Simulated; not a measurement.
V$_{3}$Si (A15 (Cr3Si type), Pm-3n), PBE (plane waves, PAW), all energies at zero smearing, with the estimated change up to a 700 eV cutoff added, with one set of potentials and settings (totals compare only within such a set). Cell of 8 atoms (2 Si, 6 V): -18749.821 eV.

```tsv
element	reference phase	E (eV/atom)
Si	Fd-3m, 2 atoms in the cell	-635.8096
V	Im-3m, 1 atoms in the cell	-2912.4140
```

Formation energy per atom, worked out: (-18749.821 − 2×(-635.8096) − 6×(-2912.4140))/8 = -0.465 eV/atom (-45 kJ per mol of atoms), at 0 K, without zero-point energy or fitted corrections.

Measured, for comparison: ΔH_f (eV/atom) -0.48 [room temperature; 298 K; as given in Amanda Wang, Ryan Kingsbury, Matthew McDermott et al., Scientific Reports (2021), doi:10.1038/s41598-021-94550-5] against -0.46. The calculation is for a static lattice.

Symmetry was held in the PBE relaxation. Spin order of the final state: ferromagnetic, the only order run, not a proven ground state. The references are the lowest solids computed at this level, not always the standard phases.

Potentials: the later of the program's two PAW sets.
